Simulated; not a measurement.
# Be₂H₂ (singlet): PBE0, B3LYP over a scan of the distance Be1–Be2, cc-pVDZ

How well do these functionals follow the top wave-function level for Be₂H₂ (singlet) over a scan of the distance Be1–Be2?

Method: cc-pVDZ, all electrons in the functionals; program: unnamed code, Gaussian basis.

The runs, in order: PBE0, B3LYP, at 1.683 Å; 1.849 Å; 2.106 Å; 2.346 Å; 2.520 Å; 2.872 Å; 3.339 Å; 3.814 Å; 4.633 Å; 5.724 Å; 7.111 Å.

27 further runs of the same task are left out: 15 for a known fault of the program, 10 that didn't finish, 2 set aside as unsound or not needed.

## 1. The geometry

The geometry derives from a PBE0/def2-TZVP stationary point (not a proven minimum). One bond is set to the value named and the two fragments are kept rigid.

4 atoms, charge 0, spin multiplicity 1.

Atoms are counted from 1 here; the program's logs count them from 0.

Bond lengths: Be1–H3 1.348 Å, Be2–H4 1.348 Å.

Coordinates:

```xyz
4
charge 0, multiplicity 1
Be    0.0000    0.0000    1.0527
Be    0.0000    0.0000   -1.0527
H     0.0000    0.0000    2.4002
H     0.0000    0.0000   -2.4002
```

No dispersion term is added. B3LYP takes the VWN-RPA correlation.

The geometry shown and the zero of energy belong to the point 2.106 Å. The yardstick, FCI, and other wave-function levels (R restricted, U unrestricted, valence and pair active spaces) come from earlier runs.

## 2. PBE0, 1.683 Å

Input file in.yaml:

```yaml
crystal:
  periodic: [false, false, false]
  atoms:
    - {symbol: Be, position_ang: [0.000000, 0.000000, 0.841500]}
    - {symbol: Be, position_ang: [0.000000, 0.000000, -0.841500]}
    - {symbol: H, position_ang: [0.000000, 0.000000, 2.189018]}
    - {symbol: H, position_ang: [0.000000, 0.000000, -2.189018]}
basis:
  gaussian: {orbitals: cc-pVDZ}
hamiltonian: {xc: {name: PBE0}}
output: {forces: true, orbitals: {seedname: orbitals}}
```

On the command line:

```sh
$ dft run in.yaml --threads 1 --pin off --events-out ev --progress --plain --max-ram 2393MiB
```

Output:

```text
Functional definition: PBE0
  name "PBE0"
  cite "Adamo & Barone, J. Chem. Phys. 110, 6158 (1999) doi:10.1063/1.478522"
  cite "Perdew, Burke & Ernzerhof, Phys. Rev. Lett. 77, 3865 (1996) doi:10.1103/PhysRevLett.77.3865"
  parent pbe
  parameter a = 0.25
  parameter kappa = 0.804
  parameter beta = 0.06672455060314922
  exchange = (1 - a)*pbe_x(kappa = kappa, mu = beta*pi^2/3) + a*exact_x
  correlation = pbe_c(beta = beta)
344 factors; integrals over basis functions are off by at most 1.2e-3 eV
mean field evaluation 1: about -829.9818 eV, gradient 9.3e0 eV
mean field evaluation 2: about -830.3248 eV, gradient 2.3e0 eV
mean field evaluation 4: about -830.3496 eV, gradient 2.6e-1 eV
mean field evaluation 8: about -830.3705 eV, gradient 2.4e-3 eV
mean field -830.37053408 eV, -30.5155542823 hartree, gradient 1.8e-5 eV, S^2 0.000000; 0 other end points of the search recorded, 0 dependent functions left out
the calculation of the forces begins
reference -830.37056546 eV, -30.5155554352 hartree; 5, 5 occupied and 33, 33 virtual orbitals, 344 factors
Total energy: -830.37056546 eV, -30.5155554352 hartree
Atom 0 at     0.000000     0.000000     0.841500 Å, force    -0.000000     0.000000     6.461064 eV/Å
Atom 1 at     0.000000     0.000000    -0.841500 Å, force    -0.000000    -0.000000    -6.461064 eV/Å
Atom 2 at     0.000000     0.000000     2.189018 Å, force     0.000000    -0.000000     0.070756 eV/Å
Atom 3 at     0.000000     0.000000    -2.189018 Å, force     0.000000     0.000000    -0.070756 eV/Å
Dipole moment:     0.000000    -0.000000    -0.000000 e Å
```

It took 0.51 s on 1 thread of Arm Neoverse V1, shared host.

## 3. PBE0, 1.849 Å

Input file in.yaml:

```yaml
crystal:
  periodic: [false, false, false]
  atoms:
    - {symbol: Be, position_ang: [0.000000, 0.000000, 0.924500]}
    - {symbol: Be, position_ang: [0.000000, 0.000000, -0.924500]}
    - {symbol: H, position_ang: [0.000000, 0.000000, 2.272018]}
    - {symbol: H, position_ang: [0.000000, 0.000000, -2.272018]}
basis:
  gaussian: {orbitals: cc-pVDZ}
hamiltonian: {xc: {name: PBE0}}
output: {orbitals: {seedname: orbitals}}
```

Launched as before.

Output:

```text
Functional definition: PBE0
  name "PBE0"
  cite "Adamo & Barone, J. Chem. Phys. 110, 6158 (1999) doi:10.1063/1.478522"
  cite "Perdew, Burke & Ernzerhof, Phys. Rev. Lett. 77, 3865 (1996) doi:10.1103/PhysRevLett.77.3865"
  parent pbe
  parameter a = 0.25
  parameter kappa = 0.804
  parameter beta = 0.06672455060314922
  exchange = (1 - a)*pbe_x(kappa = kappa, mu = beta*pi^2/3) + a*exact_x
  correlation = pbe_c(beta = beta)
392 factors; their error is unknown
mean field evaluation 1: about -830.7862 eV, gradient 9.3e0 eV
mean field evaluation 2: about -831.1312 eV, gradient 2.4e0 eV
mean field evaluation 4: about -831.1601 eV, gradient 3.6e-2 eV
mean field evaluation 8: about -831.1353 eV, gradient 3.2e-4 eV
mean field -831.13525269 eV, -30.5436571727 hartree, gradient 2.6e-5 eV, S^2 0.000000; 0 other end points of the search recorded, 0 dependent functions left out
reference -831.13528428 eV, -30.5436583337 hartree; 5, 5 occupied and 33, 33 virtual orbitals, 392 factors
Total energy: -831.13528428 eV, -30.5436583337 hartree
```

Run time: 0.36 s. Hardware: 1 thread of Arm Neoverse V1, shared host.

## 4. PBE0, 2.106 Å

Input file in.yaml:

```yaml
crystal:
  periodic: [false, false, false]
  atoms:
    - {symbol: Be, position_ang: [0.000000, 0.000000, 1.052730]}
    - {symbol: Be, position_ang: [0.000000, 0.000000, -1.052730]}
    - {symbol: H, position_ang: [0.000000, 0.000000, 2.400248]}
    - {symbol: H, position_ang: [0.000000, 0.000000, -2.400248]}
basis:
  gaussian: {orbitals: cc-pVDZ}
hamiltonian: {xc: {name: PBE0}}
output: {forces: true, orbitals: {seedname: orbitals}}
```

Same command.

Output (excerpt; [...] marks lines left out):

```text
Functional definition: PBE0
  name "PBE0"
  cite "Adamo & Barone, J. Chem. Phys. 110, 6158 (1999) doi:10.1063/1.478522"
  cite "Perdew, Burke & Ernzerhof, Phys. Rev. Lett. 77, 3865 (1996) doi:10.1103/PhysRevLett.77.3865"
  parent pbe
[...]
344 factors; integrals over basis functions are off by at most 1.4e-3 eV
[...]
mean field -831.46665119 eV, -30.5558358429 hartree, gradient 1.5e-5 eV, S^2 0.000000; 0 other end points of the search recorded, 0 dependent functions left out
[...]
reference -831.46668281 eV, -30.5558370049 hartree; 5, 5 occupied and 33, 33 virtual orbitals, 344 factors
Total energy: -831.46668281 eV, -30.5558370049 hartree
Atom 0 at     0.000000     0.000000     1.052730 Å, force    -0.000000    -0.000000    -0.073517 eV/Å
Atom 1 at     0.000000     0.000000    -1.052730 Å, force    -0.000000    -0.000000     0.073517 eV/Å
Atom 2 at     0.000000     0.000000     2.400248 Å, force     0.000000     0.000000     0.073299 eV/Å
Atom 3 at     0.000000     0.000000    -2.400248 Å, force     0.000000     0.000000    -0.073299 eV/Å
Dipole moment:     0.000000     0.000000     0.000000 e Å
```

Run time: 0.48 s. Hardware: 1 thread of Arm Neoverse V1, shared host.

## 5. PBE0, 2.346 Å

Input file in.yaml:

```yaml
crystal:
  periodic: [false, false, false]
  atoms:
    - {symbol: Be, position_ang: [0.000000, 0.000000, 1.173000]}
    - {symbol: Be, position_ang: [0.000000, 0.000000, -1.173000]}
    - {symbol: H, position_ang: [0.000000, 0.000000, 2.520518]}
    - {symbol: H, position_ang: [0.000000, 0.000000, -2.520518]}
basis:
  gaussian: {orbitals: cc-pVDZ}
hamiltonian: {xc: {name: PBE0}}
output: {forces: true, orbitals: {seedname: orbitals}}
```

The command is unchanged.

Output (excerpt; [...] marks lines left out):

```text
Functional definition: PBE0
  name "PBE0"
  cite "Adamo & Barone, J. Chem. Phys. 110, 6158 (1999) doi:10.1063/1.478522"
  cite "Perdew, Burke & Ernzerhof, Phys. Rev. Lett. 77, 3865 (1996) doi:10.1103/PhysRevLett.77.3865"
  parent pbe
[...]
348 factors; integrals over basis functions are off by at most 7.5e-4 eV
[...]
mean field -831.29455588 eV, -30.5495114570 hartree, gradient 1.6e-5 eV, S^2 0.000000; 0 other end points of the search recorded, 0 dependent functions left out
[...]
reference -831.29458730 eV, -30.5495126115 hartree; 5, 5 occupied and 33, 33 virtual orbitals, 348 factors
Total energy: -831.29458730 eV, -30.5495126115 hartree
Atom 0 at     0.000000     0.000000     1.173000 Å, force    -0.000000     0.000000    -1.339741 eV/Å
Atom 1 at     0.000000     0.000000    -1.173000 Å, force    -0.000000     0.000000     1.339741 eV/Å
Atom 2 at     0.000000     0.000000     2.520518 Å, force     0.000000    -0.000000     0.076042 eV/Å
Atom 3 at     0.000000     0.000000    -2.520518 Å, force     0.000000    -0.000000    -0.076042 eV/Å
Dipole moment:     0.000000    -0.000000    -0.000000 e Å
```

It took 0.48 s on 1 thread of Arm Neoverse V1, shared host.

From 2.106 Å: +16.6 kJ/mol.

## 6. PBE0, 2.520 Å

Input file in.yaml:

```yaml
crystal:
  periodic: [false, false, false]
  atoms:
    - {symbol: Be, position_ang: [0.000000, 0.000000, 1.260000]}
    - {symbol: Be, position_ang: [0.000000, 0.000000, -1.260000]}
    - {symbol: H, position_ang: [0.000000, 0.000000, 2.607518]}
    - {symbol: H, position_ang: [0.000000, 0.000000, -2.607518]}
basis:
  gaussian: {orbitals: cc-pVDZ}
hamiltonian: {xc: {name: PBE0}}
output: {forces: true, orbitals: {seedname: orbitals}}
```

Same command.

Output (excerpt; [...] marks lines left out):

```text
Functional definition: PBE0
  name "PBE0"
  cite "Adamo & Barone, J. Chem. Phys. 110, 6158 (1999) doi:10.1063/1.478522"
  cite "Perdew, Burke & Ernzerhof, Phys. Rev. Lett. 77, 3865 (1996) doi:10.1103/PhysRevLett.77.3865"
  parent pbe
[...]
348 factors; integrals over basis functions are off by at most 6.6e-4 eV
[...]
mean field -831.03283206 eV, -30.5398932840 hartree, gradient 1.8e-5 eV, S^2 0.000000; 0 other end points of the search recorded, 0 dependent functions left out
[...]
reference -831.03286335 eV, -30.5398944336 hartree; 5, 5 occupied and 33, 33 virtual orbitals, 348 factors
Total energy: -831.03286335 eV, -30.5398944336 hartree
Atom 0 at     0.000000     0.000000     1.260000 Å, force     0.000000     0.000000    -1.775063 eV/Å
Atom 1 at     0.000000     0.000000    -1.260000 Å, force    -0.000000     0.000000     1.775063 eV/Å
Atom 2 at     0.000000     0.000000     2.607518 Å, force    -0.000000    -0.000000     0.078753 eV/Å
Atom 3 at     0.000000     0.000000    -2.607518 Å, force     0.000000    -0.000000    -0.078753 eV/Å
Dipole moment:    -0.000000    -0.000000    -0.000000 e Å
```

It took 0.48 s on 1 thread of Arm Neoverse V1, shared host.

From 2.106 Å: +41.9 kJ/mol.

## 7. PBE0, 2.872 Å

Input file in.yaml:

```yaml
crystal:
  periodic: [false, false, false]
  atoms:
    - {symbol: Be, position_ang: [0.000000, 0.000000, 1.436000]}
    - {symbol: Be, position_ang: [0.000000, 0.000000, -1.436000]}
    - {symbol: H, position_ang: [0.000000, 0.000000, 2.783518]}
    - {symbol: H, position_ang: [0.000000, 0.000000, -2.783518]}
basis:
  gaussian: {orbitals: cc-pVDZ}
hamiltonian: {xc: {name: PBE0}}
output: {orbitals: {seedname: orbitals}}
```

Same command.

Output:

```text
Functional definition: PBE0
  name "PBE0"
  cite "Adamo & Barone, J. Chem. Phys. 110, 6158 (1999) doi:10.1063/1.478522"
  cite "Perdew, Burke & Ernzerhof, Phys. Rev. Lett. 77, 3865 (1996) doi:10.1103/PhysRevLett.77.3865"
  parent pbe
  parameter a = 0.25
  parameter kappa = 0.804
  parameter beta = 0.06672455060314922
  exchange = (1 - a)*pbe_x(kappa = kappa, mu = beta*pi^2/3) + a*exact_x
  correlation = pbe_c(beta = beta)
392 factors; their error is unknown
mean field evaluation 1: about -829.9783 eV, gradient 9.5e0 eV
mean field evaluation 2: about -830.3537 eV, gradient 2.9e0 eV
mean field evaluation 4: about -830.4043 eV, gradient 3.2e-2 eV
mean field evaluation 8: about -830.3726 eV, gradient 8.7e-4 eV
mean field -830.37259265 eV, -30.5156299330 hartree, gradient 6.6e-5 eV, S^2 0.000000; 0 other end points of the search recorded, 0 dependent functions left out
reference -830.37262384 eV, -30.5156310794 hartree; 5, 5 occupied and 33, 33 virtual orbitals, 392 factors
Total energy: -830.37262384 eV, -30.5156310794 hartree
```

It took 0.36 s on 1 thread of Arm Neoverse V1, shared host.

From 2.106 Å: +105.6 kJ/mol.

## 8. PBE0, 3.339 Å

Input file in.yaml:

```yaml
crystal:
  periodic: [false, false, false]
  atoms:
    - {symbol: Be, position_ang: [0.000000, 0.000000, 1.669500]}
    - {symbol: Be, position_ang: [0.000000, 0.000000, -1.669500]}
    - {symbol: H, position_ang: [0.000000, 0.000000, 3.017018]}
    - {symbol: H, position_ang: [0.000000, 0.000000, -3.017018]}
basis:
  gaussian: {orbitals: cc-pVDZ}
magnetization: {spin_polarized: true, initial_magnetization: 0}
hamiltonian: {xc: {name: PBE0}}
output: {orbitals: {seedname: orbitals}}
```

The command is unchanged.

Output:

```text
Functional definition: PBE0
  name "PBE0"
  cite "Adamo & Barone, J. Chem. Phys. 110, 6158 (1999) doi:10.1063/1.478522"
  cite "Perdew, Burke & Ernzerhof, Phys. Rev. Lett. 77, 3865 (1996) doi:10.1103/PhysRevLett.77.3865"
  parent pbe
  parameter a = 0.25
  parameter kappa = 0.804
  parameter beta = 0.06672455060314922
  exchange = (1 - a)*pbe_x(kappa = kappa, mu = beta*pi^2/3) + a*exact_x
  correlation = pbe_c(beta = beta)
392 factors; their error is unknown
mean field evaluation 1: about -829.0699 eV, gradient 6.8e0 eV
mean field evaluation 2: about -829.4570 eV, gradient 2.2e0 eV
mean field evaluation 4: about -829.5168 eV, gradient 2.0e-2 eV
mean field evaluation 8: about -829.4872 eV, gradient 1.8e-3 eV
mean field evaluation 16: about -828.8657 eV, gradient 2.7e0 eV
mean field -829.48722860 eV, -30.4830934045 hartree, gradient 3.1e-6 eV, S^2 0.000000; 2 other end points of the search recorded, 0 dependent functions left out
reference -829.48726004 eV, -30.4830945596 hartree; 5, 5 occupied and 33, 33 virtual orbitals, 392 factors
Total energy: -829.48726004 eV, -30.4830945596 hartree
```

Wall time 1.4 s (1 thread of Arm Neoverse V1, shared host).

From the report: ⟨S²⟩ of the determinant 0.000 (pure singlet: 0.00).

From 2.106 Å: +191.0 kJ/mol.

## 9. PBE0, 3.814 Å

Input file in.yaml:

```yaml
crystal:
  periodic: [false, false, false]
  atoms:
    - {symbol: Be, position_ang: [0.000000, 0.000000, 1.907000]}
    - {symbol: Be, position_ang: [0.000000, 0.000000, -1.907000]}
    - {symbol: H, position_ang: [0.000000, 0.000000, 3.254518]}
    - {symbol: H, position_ang: [0.000000, 0.000000, -3.254518]}
basis:
  gaussian: {orbitals: cc-pVDZ}
magnetization: {spin_polarized: true, initial_magnetization: 0}
hamiltonian: {xc: {name: PBE0}}
output: {forces: true, orbitals: {seedname: orbitals}}
```

The command is unchanged.

Output (excerpt; [...] marks lines left out):

```text
Functional definition: PBE0
  name "PBE0"
  cite "Adamo & Barone, J. Chem. Phys. 110, 6158 (1999) doi:10.1063/1.478522"
  cite "Perdew, Burke & Ernzerhof, Phys. Rev. Lett. 77, 3865 (1996) doi:10.1103/PhysRevLett.77.3865"
  parent pbe
[...]
348 factors; integrals over basis functions are off by at most 8.7e-4 eV
[...]
mean field -828.83472167 eV, -30.4591142169 hartree, gradient 5.8e-6 eV, S^2 0.504886; 5 other end points of the search recorded, 0 dependent functions left out
[...]
reference -828.83475423 eV, -30.4591154135 hartree; 5, 5 occupied and 33, 33 virtual orbitals, 348 factors
Total energy: -828.83475423 eV, -30.4591154135 hartree
Atom 0 at     0.000000     0.000000     1.907000 Å, force     0.000000    -0.000000    -1.022197 eV/Å
Atom 1 at     0.000000     0.000000    -1.907000 Å, force     0.000000    -0.000000     1.022197 eV/Å
Atom 2 at     0.000000     0.000000     3.254518 Å, force    -0.000000     0.000000     0.156535 eV/Å
Atom 3 at     0.000000     0.000000    -3.254518 Å, force    -0.000000     0.000000    -0.156535 eV/Å
Dipole moment:    -0.000000    -0.000000    -0.000000 e Å
```

Wall time 1.7 s (1 thread of Arm Neoverse V1, shared host).

From the report: ⟨S²⟩ of the determinant 0.505 (pure singlet: 0.00). The determinant is far from a pure spin state, so its energy mixes those of several spin states (harmless only where they are near-degenerate, as at dissociation).

From 2.106 Å: +253.9 kJ/mol.

The fields below are evaluated on a grid from the run's orbitals.

Frontier orbitals at PBE0/cc-pVDZ (alpha spin), with the share of their density that lies nearest to each atom:

| orbital | energy (eV) | lies on |
| --- | --- | --- |
| HOMO-1 | -9.41 | H4 78 %; Be2 22 % |
| HOMO | -5.57 | Be1 73 %; Be2 16 %; H3 10 % |
| LUMO | -1.55 | Be2 72 %; Be1 15 %; H4 10 % |

ELF in a plane through or near 4 of the atoms.

Ten even steps from '0' (0.00) to '9' (1.00):
```
0000000000000000000000000000
0000000000011111100000000000
0000000000243223420000000000
0000144211476446741124410000
0000366411587557851146630000
0002899732698668962379972000
0005999951699779971599995000
0018999950499779940599998000
0029999912199779913299999100
0029999909399889829299999200
0029999909399889829299999200
0029999914199779916299999100
0018999940499779940599998000
0005999951699779961599995000
0002899732698668962379972000
0000267411587557851147720000
0000144211476446741124410000
0000000000243223420000000000
0000000000011111100000000000
0000000000000000000000000000
```
The map spans 11.7 Å across and 5.2 Å up, centred on the molecule. Atoms in the plane (x, y in Å): Be1 (1.9, 0.0), Be2 (-1.9, 0.0), H3 (3.3, 0.0), H4 (-3.3, 0.0).


The spin density lies nearest to Be1 45 %; Be2 45 % (beta excess).

## 10. PBE0, 4.633 Å

Input file in.yaml:

```yaml
crystal:
  periodic: [false, false, false]
  atoms:
    - {symbol: Be, position_ang: [0.000000, 0.000000, 2.316500]}
    - {symbol: Be, position_ang: [0.000000, 0.000000, -2.316500]}
    - {symbol: H, position_ang: [0.000000, 0.000000, 3.664018]}
    - {symbol: H, position_ang: [0.000000, 0.000000, -3.664018]}
basis:
  gaussian: {orbitals: cc-pVDZ}
magnetization: {spin_polarized: true, initial_magnetization: 0}
hamiltonian: {xc: {name: PBE0}}
output: {orbitals: {seedname: orbitals}}
```

Same command.

Output:

```text
Functional definition: PBE0
  name "PBE0"
  cite "Adamo & Barone, J. Chem. Phys. 110, 6158 (1999) doi:10.1063/1.478522"
  cite "Perdew, Burke & Ernzerhof, Phys. Rev. Lett. 77, 3865 (1996) doi:10.1103/PhysRevLett.77.3865"
  parent pbe
  parameter a = 0.25
  parameter kappa = 0.804
  parameter beta = 0.06672455060314922
  exchange = (1 - a)*pbe_x(kappa = kappa, mu = beta*pi^2/3) + a*exact_x
  correlation = pbe_c(beta = beta)
392 factors; their error is unknown
mean field evaluation 1: about -827.3148 eV, gradient 6.9e0 eV
mean field evaluation 2: about -827.7287 eV, gradient 2.5e0 eV
mean field evaluation 4: about -827.8130 eV, gradient 2.1e-2 eV
mean field evaluation 8: about -827.7897 eV, gradient 6.3e-4 eV
mean field evaluation 16: about -828.4899 eV, gradient 6.6e-2 eV
mean field -828.48995619 eV, -30.4464443192 hartree, gradient 8.1e-6 eV, S^2 0.916604; 3 other end points of the search recorded, 0 dependent functions left out
reference -828.48999111 eV, -30.4464456028 hartree; 5, 5 occupied and 33, 33 virtual orbitals, 392 factors
Total energy: -828.48999111 eV, -30.4464456028 hartree
```

It took 1.3 s on 1 thread of Arm Neoverse V1, shared host.

From the report: ⟨S²⟩ of the determinant 0.917 (pure singlet: 0.00). The determinant is far from a pure spin state, so its energy mixes those of several spin states (harmless only where they are near-degenerate, as at dissociation).

From 2.106 Å: +287.2 kJ/mol.

## 11. PBE0, 5.724 Å

Input file in.yaml:

```yaml
crystal:
  periodic: [false, false, false]
  atoms:
    - {symbol: Be, position_ang: [0.000000, 0.000000, 2.862000]}
    - {symbol: Be, position_ang: [0.000000, 0.000000, -2.862000]}
    - {symbol: H, position_ang: [0.000000, 0.000000, 4.209518]}
    - {symbol: H, position_ang: [0.000000, 0.000000, -4.209518]}
basis:
  gaussian: {orbitals: cc-pVDZ}
magnetization: {spin_polarized: true, initial_magnetization: 0}
hamiltonian: {xc: {name: PBE0}}
output: {orbitals: {seedname: orbitals}}
```

Launched as before.

Output:

```text
Functional definition: PBE0
  name "PBE0"
  cite "Adamo & Barone, J. Chem. Phys. 110, 6158 (1999) doi:10.1063/1.478522"
  cite "Perdew, Burke & Ernzerhof, Phys. Rev. Lett. 77, 3865 (1996) doi:10.1103/PhysRevLett.77.3865"
  parent pbe
  parameter a = 0.25
  parameter kappa = 0.804
  parameter beta = 0.06672455060314922
  exchange = (1 - a)*pbe_x(kappa = kappa, mu = beta*pi^2/3) + a*exact_x
  correlation = pbe_c(beta = beta)
392 factors; their error is unknown
mean field evaluation 1: about -826.6396 eV, gradient 6.9e0 eV
mean field evaluation 2: about -827.0564 eV, gradient 2.6e0 eV
mean field evaluation 4: about -827.1536 eV, gradient 2.3e-2 eV
mean field evaluation 8: about -827.1321 eV, gradient 4.1e-4 eV
mean field evaluation 16: about -828.4257 eV, gradient 2.7e-2 eV
mean field evaluation 32: about -826.8221 eV, gradient 1.0e-2 eV
mean field -828.42522648 eV, -30.4440655462 hartree, gradient 1.8e-5 eV, S^2 0.994027; 5 other end points of the search recorded, 0 dependent functions left out
reference -828.42526468 eV, -30.4440669503 hartree; 5, 5 occupied and 33, 33 virtual orbitals, 392 factors
Total energy: -828.42526468 eV, -30.4440669503 hartree
```

Wall time 1.7 s (1 thread of Arm Neoverse V1, shared host).

From the report: ⟨S²⟩ of the determinant 0.994 (pure singlet: 0.00). The determinant is far from a pure spin state, so its energy mixes those of several spin states (harmless only where they are near-degenerate, as at dissociation).

From 2.106 Å: +293.5 kJ/mol.

[end of part 1 of 2]
